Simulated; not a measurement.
We consider spinel CdIn2S4, described by LDA (plane waves, PAW).

Settings: plane-wave cutoff 520 eV, 6×6×6 k mesh, Fermi–Dirac smearing 0.01 eV, scalar-relativistic PAW data made under PBE.

Equation-of-state points:

```tsv
V (Å³/atom)	E − E_lowest (meV/atom)	P (GPa)
21.265	9.43	3.54
21.708	2.27	1.67
22.151	0.00	0.00
22.594	2.09	-1.49
23.038	8.06	-2.81
```

Problem. Estimate the bulk modulus and its pressure derivative from these points.

Solution. V0 = 22.152 Å³/atom, B0 = 78.7 GPa, B′ = 4.8 (fit to the energies at full precision).

Shape and atoms are relaxed at each volume.

Measured, for comparison: bulk modulus 78 GPa (temperature not stated, not corrected to a static lattice, high-pressure X-ray diffraction (their note d); as tabulated in Krasnenko and Brik (2014), arXiv:1310.3228); equilibrium volume per atom 22.73 Å³/atom (temperature not stated, not corrected to a static lattice; as tabulated in Krasnenko and Brik (2014), arXiv:1310.3228). Computed less measured: bulk modulus +0.9 %, equilibrium volume per atom -2.6 %. A static lattice is as a rule a little smaller and stiffer than an uncorrected measurement, which can account for part of this in the bulk modulus.

Spin–orbit coupling is not included.

The result took around 15 core-minutes (rough).
